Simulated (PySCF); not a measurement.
# H2CO (formaldehyde) at B2PLYP/STO-3G

Aim: the vertical ionisation energy of H2CO (formaldehyde) at B2PLYP/STO-3G, from 2 runs. Input form: a Python script.

The results are computed with PySCF 2.14.0.

13 further runs of the same task are left out: 2 that didn't finish, 11 set aside as unsound or not needed.

**Measured values to compare with.**

NIST CCCBDB quotes, for the gas: vertical ionisation energy 10.88 eV.

The results are compared with them further down.

## (1) Starting point

H2CO: 4 atoms, total charge 0, spin state singlet. As SMILES, `C=O`. The coordinates come from a PBE0-D4/def2-TZVP relaxation.

Bond lengths: C1–O2 1.195 Å, C1–H3 1.109 Å, C1–H4 1.109 Å. Angles: O2–C1–H3 122.0°, O2–C1–H4 122.0°, H3–C1–H4 116.0°.

## (2) A single-point energy at B2PLYP/STO-3G

Input file input.py:

```python
from pyscf import gto, dft, mp

molecule = gto.M(
    atom=[
    ('C', (-0.002800, -0.002200, -0.003300)),
    ('O', (0.692000, 0.544400, 0.801300)),
    ('H', (-0.544800, 0.559700, -0.790500)),
    ('H', (-0.144300, -1.101900, -0.007500)),
],
    max_memory=1860,
    verbose=4,
    basis='sto-3g',
    charge=0,
    spin=0,
)

calc0 = dft.RKS(molecule)
calc0.xc = '0.53*HF + 0.47*B88, 0.73*LYP'
calc0.conv_tol = 1e-10
calc0.grids.level = 5
calc0.kernel()
if not calc0.converged:
    calc0 = calc0.newton().run(calc0.mo_coeff, calc0.mo_occ)

pt = mp.MP2(calc0, frozen=2).run()
e_tot = calc0.e_tot + 0.27 * pt.e_corr
print('PT2 part  %.8f' % (0.27 * pt.e_corr))
print(f'total energy: {e_tot:.8f} hartree')
```

Command:

```bash
OMP_NUM_THREADS=1 python input.py
```

Log:

```text
PySCF version 2.14.0

[INPUT] num. atoms = 4
[INPUT] num. electrons = 16
[INPUT] charge = 0
[INPUT] spin (= nelec alpha-beta = 2S) = 0
[INPUT] symmetry False subgroup None
[INPUT] Mole.unit = angstrom
[INPUT] Symbol           X                Y                Z      unit          X                Y                Z       unit  Magmom
[INPUT]  1 C     -0.002800000000  -0.002200000000  -0.003300000000 AA   -0.005291233149  -0.004157397474  -0.006236096211 Bohr   0.0
[INPUT]  2 O      0.692000000000   0.544400000000   0.801300000000 AA    1.307690478199   1.028766902213   1.514237543614 Bohr   0.0
[INPUT]  3 H     -0.544800000000   0.559700000000  -0.790500000000 AA   -1.029522792663   1.057679711919  -1.493828501469 Bohr   0.0
[INPUT]  4 H     -0.144300000000  -1.101900000000  -0.007500000000 AA   -0.272687479775  -2.082289216658  -0.014172945934 Bohr   0.0

nuclear repulsion = 31.4580732013033
number of shells = 8
number of NR pGTOs = 36
number of NR cGTOs = 12
basis = sto-3g
ecp = {}

******** <class 'pyscf.dft.rks.RKS'> ********
method = RKS
initial guess = minao
damping factor = 0
level_shift factor = 0
DIIS = <class 'pyscf.scf.diis.CDIIS'>
diis_start_cycle = 1
diis_space = 8
diis_damp = 0
SCF conv_tol = 1e-10
SCF conv_tol_grad = None
SCF max_cycles = 50
direct_scf = True
direct_scf_tol = 1e-13
XC library pyscf.dft.libxc version 7.0.0
    S. Lehtola, C. Steigemann, M. J.T. Oliveira, and M. A.L. Marques.,  SoftwareX 7, 1–5 (2018)
XC functionals = 0.53*HF + 0.47*B88, 0.73*LYP
    A. D. Becke.,  Phys. Rev. A 38, 3098 (1988)
    C. Lee, W. Yang, and R. G. Parr.,  Phys. Rev. B 37, 785 (1988)
    B. Miehlich, A. Savin, H. Stoll, and H. Preuss.,  Chem. Phys. Lett. 157, 200 (1989)
radial grids:
    Treutler-Ahlrichs [JCP 102, 346 (1995); DOI:10.1063/1.469408] (M4) radial grids

becke partition: Becke, JCP 88, 2547 (1988); DOI:10.1063/1.454033
pruning grids: <function nwchem_prune>
grids dens level: 5
symmetrized grids: False
atomic radii adjust function: <function treutler_atomic_radii_adjust>
small_rho_cutoff = 0
Set gradient conv threshold to 1e-05
Initial guess from minao.
tot grids = 133040
init E= -112.944858015436
  HOMO = -0.254522415292209  LUMO = 0.0353632320322341  gap/eV = 7.88819
cycle= 1 E= -112.61037623242  delta_E= 0.334  |g|= 0.631  |ddm|=  2.5
  HOMO = -0.0776181937842431  LUMO = 0.204612090637841  gap/eV = 7.67988
cycle= 2 E= -112.523201601146  delta_E= 0.0872  |g|= 0.936  |ddm|= 1.69
  HOMO = -0.225795070153485  LUMO = 0.154620652598257  gap/eV = 10.35164
cycle= 3 E= -112.751574670315  delta_E= -0.228  |g|= 0.0587  |ddm|= 0.935
  HOMO = -0.242253403665857  LUMO = 0.162202115313441  gap/eV = 11.00580
cycle= 4 E= -112.752569324927  delta_E= -0.000995  |g|= 0.00792  |ddm|= 0.0833
  HOMO = -0.243931410786368  LUMO = 0.160045707806598  gap/eV = 10.99278
cycle= 5 E= -112.752594254463  delta_E= -2.49e-05  |g|= 0.00096  |ddm|= 0.0173
  HOMO = -0.243912505063067  LUMO = 0.160359721306968  gap/eV = 11.00081
cycle= 6 E= -112.752594541934  delta_E= -2.87e-07  |g|= 0.000175  |ddm|= 0.00159
  HOMO = -0.243977415159418  LUMO = 0.160349124148304  gap/eV = 11.00229
cycle= 7 E= -112.752594551889  delta_E= -9.95e-09  |g|= 4.23e-05  |ddm|= 0.000226
  HOMO = -0.243985678626449  LUMO = 0.160358858494965  gap/eV = 11.00278
cycle= 8 E= -112.752594552453  delta_E= -5.64e-10  |g|= 2.76e-06  |ddm|= 7.01e-05
  HOMO = -0.243984940022606  LUMO = 0.160358689026606  gap/eV = 11.00275
cycle= 9 E= -112.752594552455  delta_E= -2.25e-12  |g|= 6.27e-08  |ddm|= 4.09e-06
  HOMO = -0.243984943885358  LUMO = 0.160358706571073  gap/eV = 11.00275
Extra cycle  E= -112.752594552455  delta_E= 5.68e-14  |g|= 1.81e-08  |ddm|= 1.51e-07
converged SCF energy = -112.752594552455

******** <class 'pyscf.mp.mp2.RMP2'> ********
nocc = 6, nmo = 10
frozen orbitals 2
E(RMP2) = -112.903851546857  E_corr = -0.151256994401738
E(SCS-RMP2) = -112.910413718354  E_corr = -0.157819165899017
E_corr(same-spin) = -0.0273337239035408
E_corr(oppo-spin) = -0.123923270498197
PT2 part  -0.04083939
total energy: -112.79343394 hartree
```

Wall time 1.6 s (1 thread of Intel Xeon Platinum 8488C (Sapphire Rapids), shared host); peak memory 0.17 GiB.

## (3) The doublet cation

Input file calc.py:

```python
from pyscf import gto, dft, mp

mol = gto.M(
    atom='''
C     -0.002800    -0.002200    -0.003300
O      0.692000     0.544400     0.801300
H     -0.544800     0.559700    -0.790500
H     -0.144300    -1.101900    -0.007500
''',
    verbose=4,
    charge=1,
    basis='sto-3g',
    max_memory=1860,
    spin=1,
)

mf = dft.UKS(mol, xc='0.53*HF + 0.47*B88, 0.73*LYP')
mf.grids.level = 5
mf.conv_tol = 1e-10
mf.kernel()
if not mf.converged:
    mf = mf.newton().run(mf.mo_coeff, mf.mo_occ)

pt = mp.MP2(mf, frozen=2).run()
energy = mf.e_tot + 0.27 * pt.e_corr
print('PT2 part  %.8f' % (0.27 * pt.e_corr))
print('E = %.10f Eh' % energy)
```

Command:

```bash
OMP_NUM_THREADS=1 python calc.py
```

Log:

```text
PySCF version 2.14.0

[INPUT] num. atoms = 4
[INPUT] num. electrons = 15
[INPUT] charge = 1
[INPUT] spin (= nelec alpha-beta = 2S) = 1
[INPUT] symmetry False subgroup None
[INPUT] Mole.unit = angstrom
[INPUT] Symbol           X                Y                Z      unit          X                Y                Z       unit  Magmom
[INPUT]  1 C     -0.002800000000  -0.002200000000  -0.003300000000 AA   -0.005291233149  -0.004157397474  -0.006236096211 Bohr   0.0
[INPUT]  2 O      0.692000000000   0.544400000000   0.801300000000 AA    1.307690478199   1.028766902213   1.514237543614 Bohr   0.0
[INPUT]  3 H     -0.544800000000   0.559700000000  -0.790500000000 AA   -1.029522792663   1.057679711919  -1.493828501469 Bohr   0.0
[INPUT]  4 H     -0.144300000000  -1.101900000000  -0.007500000000 AA   -0.272687479775  -2.082289216658  -0.014172945934 Bohr   0.0

nuclear repulsion = 31.4580732013033
number of shells = 8
number of NR pGTOs = 36
number of NR cGTOs = 12
basis = sto-3g
ecp = {}

[... 85 lines left out ...]
converged SCF energy = -112.441948865685  <S^2> = 0.77485195  2S+1 = 2.0246994
[... 1 line left out ...]
******** <class 'pyscf.mp.ump2.UMP2'> ********
nocc = (np.int64(6), np.int64(5)), nmo = (10, 10)
frozen orbitals 2
E(UMP2) = -112.575161579865  E_corr = -0.133212714179797
E(SCS-UMP2) = -112.577250595754  E_corr = -0.135301730068739
E_corr(same-spin) = -0.0283309926311739
E_corr(oppo-spin) = -0.104881721548623
PT2 part  -0.03596743
E = -112.4779162985 Eh
```

Wall time 2.9 s (1 thread of Intel Xeon Platinum 8488C (Sapphire Rapids), shared host); peak memory 0.18 GiB.

## (4) Summary of results

At B2PLYP/STO-3G, 2 core orbitals frozen:

| quantity | value |
| --- | --- |
| singlet H2CO: total energy | -112.79343 Eh |
| singlet H2CO: dipole moment (SCF part) | 1.39 D |
| singlet H2CO: HOMO energy (SCF part's orbitals) | -6.64 eV |
| singlet H2CO: LUMO energy (SCF part's orbitals) | 4.36 eV |
| singlet H2CO: HOMO–LUMO gap (SCF part's orbitals) | 11.00 eV |
| doublet cation: total energy | -112.47792 Eh |
| doublet cation: HOMO energy (SCF part's orbitals) (highest over α and β) | -20.72 eV |
| doublet cation: LUMO energy (SCF part's orbitals) (lowest over α and β) | -10.21 eV |
| doublet cation: ⟨S²⟩ | 0.775 |
| vertical ionisation energy (to the doublet cation) | 8.586 eV |

What this shows: The vertical ionisation energy comes to 8.59 eV (828 kJ/mol). The negative HOMO energy of the first species, 6.64 eV, lies 1.95 eV below that difference. The measured vertical value is 10.88 eV (NIST CCCBDB): this level is 2.29 eV (21 %) too low. In a minimal basis such a difference can be off by several eV, whatever the method.
